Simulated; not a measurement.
**SiPH (singlet): B2PLYP, PBE-QIDH, RKS PBE0 over a scan of the scale of all distances, 6-31G**

How well do these functionals follow the top wave-function level for SiPH (singlet) over a scan of the scale of all distances?

Program: an electronic-structure code, Gaussian basis. Level of theory: 6-31G, all electrons in the functionals, frozen cores in the correlation of double hybrids and RPA. These are calculated values, not measurements.

To be run: B2PLYP, PBE-QIDH, RKS PBE0, at 0.891; 1.000; 1.099; 1.324; 1.500; 1.729; 2.030; 2.396.

19 further runs of the same task are left out: 1 for a known fault of the program, 16 that didn't finish, 2 set aside as unsound or not needed.

### Step 1. The geometry

The geometry derives from a PBE0/def2-TZVP stationary point (not a proven minimum). All distances are scaled together.

3 atoms, charge 0, spin multiplicity 1.

Atoms are counted from 1 here; the program's logs count them from 0.

Bond lengths: Si1–P2 1.944 Å, Si1–H3 1.483 Å. Angles: P2–Si1–H3 180.0°.

No dispersion term is added.

The geometry shown and the zero of energy belong to the point 1.000. The yardstick, FCI, and other wave-function levels (R restricted, U unrestricted, valence and pair active spaces) come from earlier runs.

### Step 2. B2PLYP, 0.891

in.yaml reads:

```yaml
crystal:
  periodic: [false, false, false]
  atoms:
    - {symbol: Si, position_ang: [0.000000, 0.000000, 0.137036]}
    - {symbol: P, position_ang: [0.000000, 0.000000, -1.595425]}
    - {symbol: H, position_ang: [0.000000, 0.000000, 1.458389]}
basis:
  gaussian: {orbitals: 6-31G}
magnetization: {spin_polarized: true, initial_magnetization: 0}
hamiltonian: {xc: {name: B2PLYP}}
correlation: {electrons: outside_noble_gas}
```

Run with:

```bash
dft run in.yaml --threads 1 --pin off --events-out ev --progress --plain --max-ram 2393MiB
```

Standard output:

```text
Functional definition: B2PLYP
  name "B2PLYP"
  cite "Grimme, J. Chem. Phys. 124, 034108 (2006) doi:10.1063/1.2148954"
  cite "Becke, Phys. Rev. A 38, 3098 (1988) doi:10.1103/PhysRevA.38.3098"
  cite "Lee, Yang & Parr, Phys. Rev. B 37, 785 (1988) doi:10.1103/PhysRevB.37.785"
  parameter a = 0.53
  parameter c = 0.27
  exchange = (1 - a)*b88_x + a*exact_x
  correlation = (1 - c)*lyp_c + c*(mp2_os + mp2_ss)
312 factors; integrals over basis functions are off by at most 1.2e-4 eV
mean field evaluation 1: about -17166.3235 eV, gradient 1.2e1 eV
mean field evaluation 2: about -17166.3277 eV, gradient 1.2e1 eV
mean field evaluation 4: about -17167.4369 eV, gradient 5.7e-1 eV
mean field evaluation 8: about -17167.4426 eV, gradient 4.6e-3 eV
mean field evaluation 16: about -17167.4230 eV, gradient 3.7e-1 eV
mean field -17167.44256239 eV, -630.8918776572 hartree, gradient 5.5e-6 eV, S^2 0.000000; 2 other end points of the search recorded, 0 dependent functions left out
10 core orbitals not correlated: weight in the atoms' cores, before any rotation towards them, 1.000 or more for the frozen orbitals, at most 0.000 for the correlated occupied ones
reference -17167.44267629 eV, -630.8918818432 hartree; 5, 5 occupied and 13, 13 virtual orbitals, 312 factors
second order -4.12541014 eV of doubles, -0.00000000 eV of singles
Total energy: -17168.55653703 eV, -630.9328154703 hartree
```

It took 0.87 s on 1 thread of Arm Neoverse V2, shared host.

From the report: ⟨S²⟩ of the determinant 0.000 (pure singlet: 0.00).

### Step 3. B2PLYP, 1.000

in.yaml reads:

```yaml
crystal:
  periodic: [false, false, false]
  atoms:
    - {symbol: Si, position_ang: [0.000000, 0.000000, 0.153800]}
    - {symbol: P, position_ang: [0.000000, 0.000000, -1.790600]}
    - {symbol: H, position_ang: [0.000000, 0.000000, 1.636800]}
basis:
  gaussian: {orbitals: 6-31G}
magnetization: {spin_polarized: true, initial_magnetization: 0}
hamiltonian: {xc: {name: B2PLYP}}
correlation: {electrons: outside_noble_gas}
```

The command is unchanged.

Standard output, shortened:

```text
Functional definition: B2PLYP
  name "B2PLYP"
  cite "Grimme, J. Chem. Phys. 124, 034108 (2006) doi:10.1063/1.2148954"
  cite "Becke, Phys. Rev. A 38, 3098 (1988) doi:10.1103/PhysRevA.38.3098"
  cite "Lee, Yang & Parr, Phys. Rev. B 37, 785 (1988) doi:10.1103/PhysRevB.37.785"
[...]
312 factors; integrals over basis functions are off by at most 1.7e-4 eV
[...]
mean field -17169.25929312 eV, -630.9586412801 hartree, gradient 1.5e-6 eV, S^2 0.000000; 4 other end points of the search recorded, 0 dependent functions left out
10 core orbitals not correlated: weight in the atoms' cores, before any rotation towards them, 1.000 or more for the frozen orbitals, at most 0.000 for the correlated occupied ones
reference -17169.25940851 eV, -630.9586455207 hartree; 5, 5 occupied and 13, 13 virtual orbitals, 312 factors
second order -4.95952399 eV of doubles, -0.00000000 eV of singles
Total energy: -17170.59847999 eV, -631.0078554898 hartree
```

Wall time 1.2 s (1 thread of Arm Neoverse V2, shared host).

From the report: ⟨S²⟩ of the determinant 0.000 (pure singlet: 0.00).

### Step 4. B2PLYP, 1.099

in.yaml reads:

```yaml
crystal:
  periodic: [false, false, false]
  atoms:
    - {symbol: Si, position_ang: [0.000000, 0.000000, 0.169026]}
    - {symbol: P, position_ang: [0.000000, 0.000000, -1.967869]}
    - {symbol: H, position_ang: [0.000000, 0.000000, 1.798843]}
basis:
  gaussian: {orbitals: 6-31G}
magnetization: {spin_polarized: true, initial_magnetization: 0}
hamiltonian: {xc: {name: B2PLYP}}
correlation: {electrons: outside_noble_gas}
```

Launched as before.

Standard output, shortened:

```text
Functional definition: B2PLYP
  name "B2PLYP"
  cite "Grimme, J. Chem. Phys. 124, 034108 (2006) doi:10.1063/1.2148954"
  cite "Becke, Phys. Rev. A 38, 3098 (1988) doi:10.1103/PhysRevA.38.3098"
  cite "Lee, Yang & Parr, Phys. Rev. B 37, 785 (1988) doi:10.1103/PhysRevB.37.785"
[...]
312 factors; integrals over basis functions are off by at most 1.9e-4 eV
[...]
mean field -17169.03297780 eV, -630.9503243455 hartree, gradient 7.2e-6 eV, S^2 0.494030; 5 other end points of the search recorded, 0 dependent functions left out
10 core orbitals not correlated: weight in the atoms' cores, before any rotation towards them, 1.000 or more for the frozen orbitals, at most 0.000 for the correlated occupied ones
reference -17169.03309677 eV, -630.9503287179 hartree; 5, 5 occupied and 13, 13 virtual orbitals, 312 factors
second order -4.38204725 eV of doubles, -0.00000000 eV of singles
Total energy: -17170.21624953 eV, -630.9938087797 hartree
```

It took 1.6 s on 1 thread of Arm Neoverse V2, shared host.

From the report: ⟨S²⟩ of the determinant 0.494 (pure singlet: 0.00).

From 1.000: +0.382 eV.

### Step 5. B2PLYP, 1.324

in.yaml reads:

```yaml
crystal:
  periodic: [false, false, false]
  atoms:
    - {symbol: Si, position_ang: [0.000000, 0.000000, 0.203631]}
    - {symbol: P, position_ang: [0.000000, 0.000000, -2.370754]}
    - {symbol: H, position_ang: [0.000000, 0.000000, 2.167123]}
basis:
  gaussian: {orbitals: 6-31G}
magnetization: {spin_polarized: true, initial_magnetization: 0}
hamiltonian: {xc: {name: B2PLYP}}
correlation: {electrons: outside_noble_gas}
```

The command is unchanged.

Standard output, shortened:

```text
Functional definition: B2PLYP
  name "B2PLYP"
  cite "Grimme, J. Chem. Phys. 124, 034108 (2006) doi:10.1063/1.2148954"
  cite "Becke, Phys. Rev. A 38, 3098 (1988) doi:10.1103/PhysRevA.38.3098"
  cite "Lee, Yang & Parr, Phys. Rev. B 37, 785 (1988) doi:10.1103/PhysRevB.37.785"
[...]
312 factors; integrals over basis functions are off by at most 2.0e-4 eV
[...]
mean field -17166.97961485 eV, -630.8748646489 hartree, gradient 5.5e-6 eV, S^2 1.563559; 14 other end points of the search recorded, 0 dependent functions left out
10 core orbitals not correlated: weight in the atoms' cores, before any rotation towards them, 1.000 or more for the frozen orbitals, at most 0.000 for the correlated occupied ones
reference -17166.97974609 eV, -630.8748694720 hartree; 5, 5 occupied and 13, 13 virtual orbitals, 312 factors
second order -3.15643089 eV of doubles, -0.00000000 eV of singles
Total energy: -17167.83198243 eV, -630.9061885799 hartree
```

Wall time 5.5 s (1 thread of Arm Neoverse V2, shared host).

From the report: ⟨S²⟩ of the determinant 1.564 (pure singlet: 0.00). The determinant is far from a pure spin state, so its energy mixes those of several spin states (harmless only where they are near-degenerate, as at dissociation).

From 1.000: +2.766 eV.

### Step 6. B2PLYP, 1.500

in.yaml reads:

```yaml
crystal:
  periodic: [false, false, false]
  atoms:
    - {symbol: Si, position_ang: [0.000000, 0.000000, 0.230700]}
    - {symbol: P, position_ang: [0.000000, 0.000000, -2.685900]}
    - {symbol: H, position_ang: [0.000000, 0.000000, 2.455200]}
basis:
  gaussian: {orbitals: 6-31G}
magnetization: {spin_polarized: true, initial_magnetization: 0}
hamiltonian: {xc: {name: B2PLYP}}
correlation: {electrons: outside_noble_gas}
```

The command is unchanged.

Standard output, shortened:

```text
Functional definition: B2PLYP
  name "B2PLYP"
  cite "Grimme, J. Chem. Phys. 124, 034108 (2006) doi:10.1063/1.2148954"
  cite "Becke, Phys. Rev. A 38, 3098 (1988) doi:10.1103/PhysRevA.38.3098"
  cite "Lee, Yang & Parr, Phys. Rev. B 37, 785 (1988) doi:10.1103/PhysRevB.37.785"
[...]
312 factors; integrals over basis functions are off by at most 1.8e-4 eV
[...]
mean field -17165.78840847 eV, -630.8310886220 hartree, gradient 5.9e-7 eV, S^2 2.545999; 11 other end points of the search recorded, 0 dependent functions left out
10 core orbitals not correlated: weight in the atoms' cores, before any rotation towards them, 1.000 or more for the frozen orbitals, at most 0.000 for the correlated occupied ones
reference -17165.78854673 eV, -630.8310937030 hartree; 5, 5 occupied and 13, 13 virtual orbitals, 312 factors
second order -1.70764822 eV of doubles, -0.00000000 eV of singles
Total energy: -17166.24961175 eV, -630.8480375300 hartree
```

It took 6 s on 1 thread of Arm Neoverse V2, shared host.

From the report: ⟨S²⟩ of the determinant 2.546 (pure singlet: 0.00). The determinant is far from a pure spin state, so its energy mixes those of several spin states (harmless only where they are near-degenerate, as at dissociation).

From 1.000: +4.349 eV.

### Step 7. B2PLYP, 1.729

in.yaml reads:

```yaml
crystal:
  periodic: [false, false, false]
  atoms:
    - {symbol: Si, position_ang: [0.000000, 0.000000, 0.265920]}
    - {symbol: P, position_ang: [0.000000, 0.000000, -3.095947]}
    - {symbol: H, position_ang: [0.000000, 0.000000, 2.830027]}
basis:
  gaussian: {orbitals: 6-31G}
magnetization: {spin_polarized: true, initial_magnetization: 0}
hamiltonian: {xc: {name: B2PLYP}}
correlation: {electrons: outside_noble_gas}
```

The command is unchanged.

Standard output, shortened:

```text
Functional definition: B2PLYP
  name "B2PLYP"
  cite "Grimme, J. Chem. Phys. 124, 034108 (2006) doi:10.1063/1.2148954"
  cite "Becke, Phys. Rev. A 38, 3098 (1988) doi:10.1103/PhysRevA.38.3098"
  cite "Lee, Yang & Parr, Phys. Rev. B 37, 785 (1988) doi:10.1103/PhysRevB.37.785"
[...]
312 factors; integrals over basis functions are off by at most 1.2e-4 eV
[...]
mean field -17165.25195726 eV, -630.8113744036 hartree, gradient 7.5e-7 eV, S^2 2.915858; 4 other end points of the search recorded, 0 dependent functions left out
10 core orbitals not correlated: weight in the atoms' cores, before any rotation towards them, 1.000 or more for the frozen orbitals, at most 0.000 for the correlated occupied ones
reference -17165.25210087 eV, -630.8113796813 hartree; 5, 5 occupied and 13, 13 virtual orbitals, 312 factors
second order -1.08629380 eV of doubles, -0.00000000 eV of singles
Total energy: -17165.54540020 eV, -630.8221582327 hartree
```

Run time: 2.4 s. Hardware: 1 thread of Arm Neoverse V2, shared host.

From the report: ⟨S²⟩ of the determinant 2.916 (pure singlet: 0.00). The determinant is far from a pure spin state, so its energy mixes those of several spin states (harmless only where they are near-degenerate, as at dissociation).

From 1.000: +5.053 eV.

### Step 8. B2PLYP, 2.030

in.yaml reads:

```yaml
crystal:
  periodic: [false, false, false]
  atoms:
    - {symbol: Si, position_ang: [0.000000, 0.000000, 0.312214]}
    - {symbol: P, position_ang: [0.000000, 0.000000, -3.634918]}
    - {symbol: H, position_ang: [0.000000, 0.000000, 3.322704]}
basis:
  gaussian: {orbitals: 6-31G}
magnetization: {spin_polarized: true, initial_magnetization: 0}
hamiltonian: {xc: {name: B2PLYP}}
correlation: {electrons: outside_noble_gas}
```

Same command.

Standard output, shortened:

```text
Functional definition: B2PLYP
  name "B2PLYP"
  cite "Grimme, J. Chem. Phys. 124, 034108 (2006) doi:10.1063/1.2148954"
  cite "Becke, Phys. Rev. A 38, 3098 (1988) doi:10.1103/PhysRevA.38.3098"
  cite "Lee, Yang & Parr, Phys. Rev. B 37, 785 (1988) doi:10.1103/PhysRevB.37.785"
[...]
312 factors; integrals over basis functions are off by at most 2.4e-4 eV
[...]
mean field -17165.07719050 eV, -630.8049518436 hartree, gradient 1.8e-6 eV, S^2 2.988211; 7 other end points of the search recorded, 0 dependent functions left out
10 core orbitals not correlated: weight in the atoms' cores, before any rotation towards them, 1.000 or more for the frozen orbitals, at most 0.000 for the correlated occupied ones
reference -17165.07734909 eV, -630.8049576717 hartree; 5, 5 occupied and 13, 13 virtual orbitals, 312 factors
second order -0.93752480 eV of doubles, -0.00000000 eV of singles
Total energy: -17165.33048078 eV, -630.8142600899 hartree
```

Run time: 4.4 s. Hardware: 1 thread of Arm Neoverse V2, shared host.

From the report: ⟨S²⟩ of the determinant 2.988 (pure singlet: 0.00). The determinant is far from a pure spin state, so its energy mixes those of several spin states (harmless only where they are near-degenerate, as at dissociation).

From 1.000: +5.268 eV.

### Step 9. B2PLYP, 2.396

in.yaml reads:

```yaml
crystal:
  periodic: [false, false, false]
  atoms:
    - {symbol: Si, position_ang: [0.000000, 0.000000, 0.368505]}
    - {symbol: P, position_ang: [0.000000, 0.000000, -4.290278]}
    - {symbol: H, position_ang: [0.000000, 0.000000, 3.921773]}
basis:
  gaussian: {orbitals: 6-31G}
magnetization: {spin_polarized: true, initial_magnetization: 0}
hamiltonian: {xc: {name: B2PLYP}}
correlation: {electrons: outside_noble_gas}
```

Same command.

Standard output, shortened:

```text
Functional definition: B2PLYP
  name "B2PLYP"
  cite "Grimme, J. Chem. Phys. 124, 034108 (2006) doi:10.1063/1.2148954"
  cite "Becke, Phys. Rev. A 38, 3098 (1988) doi:10.1103/PhysRevA.38.3098"
  cite "Lee, Yang & Parr, Phys. Rev. B 37, 785 (1988) doi:10.1103/PhysRevB.37.785"
[...]
313 factors; integrals over basis functions are off by at most 2.4e-4 eV
[...]
mean field -17165.02133006 eV, -630.8028990104 hartree, gradient 6.3e-6 eV, S^2 2.998959; 8 other end points of the search recorded, 0 dependent functions left out
10 core orbitals not correlated: weight in the atoms' cores, before any rotation towards them, 1.000 or more for the frozen orbitals, at most 0.000 for the correlated occupied ones
reference -17165.02150449 eV, -630.8029054206 hartree; 5, 5 occupied and 13, 13 virtual orbitals, 313 factors
second order -0.90000147 eV of doubles, -0.00000000 eV of singles
Total energy: -17165.26450489 eV, -630.8118355205 hartree
```

It took 5.5 s on 1 thread of Arm Neoverse V2, shared host.

From the report: ⟨S²⟩ of the determinant 2.999 (pure singlet: 0.00). The determinant is far from a pure spin state, so its energy mixes those of several spin states (harmless only where they are near-degenerate, as at dissociation).

From 1.000: +5.334 eV.

### Step 10. PBE-QIDH, 0.891

in.yaml reads:

```yaml
crystal:
  periodic: [false, false, false]
  atoms:
    - {symbol: Si, position_ang: [0.000000, 0.000000, 0.137036]}
    - {symbol: P, position_ang: [0.000000, 0.000000, -1.595425]}
    - {symbol: H, position_ang: [0.000000, 0.000000, 1.458389]}
basis:
  gaussian: {orbitals: 6-31G}
magnetization: {spin_polarized: true, initial_magnetization: 0}
hamiltonian: {xc: {name: PBE-QIDH}}
correlation: {electrons: outside_noble_gas}
```

Launched as before.

Standard output, shortened:

```text
Functional definition: PBE-QIDH
  name "PBE-QIDH"
  cite "Brémond, Sancho-García, Pérez-Jiménez & Adamo, J. Chem. Phys. 141, 031101 (2014) doi:10.1063/1.4890314"
  cite "Perdew, Burke & Ernzerhof, Phys. Rev. Lett. 77, 3865 (1996) doi:10.1103/PhysRevLett.77.3865"
[...]
312 factors; integrals over basis functions are off by at most 1.2e-4 eV
[...]
mean field -17161.98100227 eV, -630.6911690249 hartree, gradient 5.4e-6 eV, S^2 0.000000; 2 other end points of the search recorded, 0 dependent functions left out
10 core orbitals not correlated: weight in the atoms' cores, before any rotation towards them, 1.000 or more for the frozen orbitals, at most 0.000 for the correlated occupied ones
reference -17161.98101032 eV, -630.6911693206 hartree; 5, 5 occupied and 13, 13 virtual orbitals, 312 factors
second order -3.67811291 eV of doubles, -0.00000000 eV of singles
Total energy: -17163.20704795 eV, -630.7362253727 hartree
```

It took 0.9 s on 1 thread of Arm Neoverse V2, shared host.

From the report: ⟨S²⟩ of the determinant 0.000 (pure singlet: 0.00).

### Step 11. PBE-QIDH, 1.000

in.yaml reads:

```yaml
crystal:
  periodic: [false, false, false]
  atoms:
    - {symbol: Si, position_ang: [0.000000, 0.000000, 0.153800]}
    - {symbol: P, position_ang: [0.000000, 0.000000, -1.790600]}
    - {symbol: H, position_ang: [0.000000, 0.000000, 1.636800]}
basis:
  gaussian: {orbitals: 6-31G}
magnetization: {spin_polarized: true, initial_magnetization: 0}
hamiltonian: {xc: {name: PBE-QIDH}}
correlation: {electrons: outside_noble_gas}
```

The command is unchanged.

Standard output, shortened:

```text
Functional definition: PBE-QIDH
  name "PBE-QIDH"
  cite "Brémond, Sancho-García, Pérez-Jiménez & Adamo, J. Chem. Phys. 141, 031101 (2014) doi:10.1063/1.4890314"
  cite "Perdew, Burke & Ernzerhof, Phys. Rev. Lett. 77, 3865 (1996) doi:10.1103/PhysRevLett.77.3865"
[...]
312 factors; integrals over basis functions are off by at most 1.7e-4 eV
[...]
mean field -17163.72415740 eV, -630.7552287943 hartree, gradient 2.7e-6 eV, S^2 0.214587; 5 other end points of the search recorded, 0 dependent functions left out
10 core orbitals not correlated: weight in the atoms' cores, before any rotation towards them, 1.000 or more for the frozen orbitals, at most 0.000 for the correlated occupied ones
reference -17163.72416565 eV, -630.7552290975 hartree; 5, 5 occupied and 13, 13 virtual orbitals, 312 factors
second order -3.88173026 eV of doubles, -0.00000000 eV of singles
Total energy: -17165.01807573 eV, -630.8027794161 hartree
```

Run time: 1.8 s. Hardware: 1 thread of Arm Neoverse V2, shared host.

From the report: ⟨S²⟩ of the determinant 0.215 (pure singlet: 0.00).

### Step 12. PBE-QIDH, 1.099

in.yaml reads:

```yaml
crystal:
  periodic: [false, false, false]
  atoms:
    - {symbol: Si, position_ang: [0.000000, 0.000000, 0.169026]}
    - {symbol: P, position_ang: [0.000000, 0.000000, -1.967869]}
    - {symbol: H, position_ang: [0.000000, 0.000000, 1.798843]}
basis:
  gaussian: {orbitals: 6-31G}
magnetization: {spin_polarized: true, initial_magnetization: 0}
hamiltonian: {xc: {name: PBE-QIDH}}
correlation: {electrons: outside_noble_gas}
```

Same command.

Standard output, shortened:

```text
Functional definition: PBE-QIDH
  name "PBE-QIDH"
  cite "Brémond, Sancho-García, Pérez-Jiménez & Adamo, J. Chem. Phys. 141, 031101 (2014) doi:10.1063/1.4890314"
  cite "Perdew, Burke & Ernzerhof, Phys. Rev. Lett. 77, 3865 (1996) doi:10.1103/PhysRevLett.77.3865"
[...]
312 factors; integrals over basis functions are off by at most 1.9e-4 eV
[...]
mean field -17163.57655727 eV, -630.7498045897 hartree, gradient 2.5e-6 eV, S^2 0.862289; 4 other end points of the search recorded, 0 dependent functions left out
10 core orbitals not correlated: weight in the atoms' cores, before any rotation towards them, 1.000 or more for the frozen orbitals, at most 0.000 for the correlated occupied ones
reference -17163.57656619 eV, -630.7498049175 hartree; 5, 5 occupied and 13, 13 virtual orbitals, 312 factors
second order -3.10996391 eV of doubles, -0.00000000 eV of singles
Total energy: -17164.61322083 eV, -630.7879012727 hartree
```

It took 2.7 s on 1 thread of Arm Neoverse V2, shared host.

From the report: ⟨S²⟩ of the determinant 0.862 (pure singlet: 0.00). The determinant is far from a pure spin state, so its energy mixes those of several spin states (harmless only where they are near-degenerate, as at dissociation).

From 1.000: +0.405 eV.

### Step 13. PBE-QIDH, 1.324

in.yaml reads:

```yaml
crystal:
  periodic: [false, false, false]
  atoms:
    - {symbol: Si, position_ang: [0.000000, 0.000000, 0.203631]}
    - {symbol: P, position_ang: [0.000000, 0.000000, -2.370754]}
    - {symbol: H, position_ang: [0.000000, 0.000000, 2.167123]}
basis:
  gaussian: {orbitals: 6-31G}
magnetization: {spin_polarized: true, initial_magnetization: 0}
hamiltonian: {xc: {name: PBE-QIDH}}
correlation: {electrons: outside_noble_gas}
```

Same command.

Standard output, shortened:

```text
Functional definition: PBE-QIDH
  name "PBE-QIDH"
  cite "Brémond, Sancho-García, Pérez-Jiménez & Adamo, J. Chem. Phys. 141, 031101 (2014) doi:10.1063/1.4890314"
  cite "Perdew, Burke & Ernzerhof, Phys. Rev. Lett. 77, 3865 (1996) doi:10.1103/PhysRevLett.77.3865"
[...]
312 factors; integrals over basis functions are off by at most 2.0e-4 eV
[...]
mean field -17161.58527305 eV, -630.6766262442 hartree, gradient 1.5e-6 eV, S^2 1.924565; 11 other end points of the search recorded, 0 dependent functions left out
10 core orbitals not correlated: weight in the atoms' cores, before any rotation towards them, 1.000 or more for the frozen orbitals, at most 0.000 for the correlated occupied ones
reference -17161.58528295 eV, -630.6766266083 hartree; 5, 5 occupied and 13, 13 virtual orbitals, 312 factors
second order -2.18877584 eV of doubles, -0.00000000 eV of singles
Total energy: -17162.31487490 eV, -630.7034386178 hartree
```

Wall time 4.1 s (1 thread of Arm Neoverse V2, shared host).

From the report: ⟨S²⟩ of the determinant 1.925 (pure singlet: 0.00). The determinant is far from a pure spin state, so its energy mixes those of several spin states (harmless only where they are near-degenerate, as at dissociation).

From 1.000: +2.703 eV.

(Part 1 of 2 ends here.)
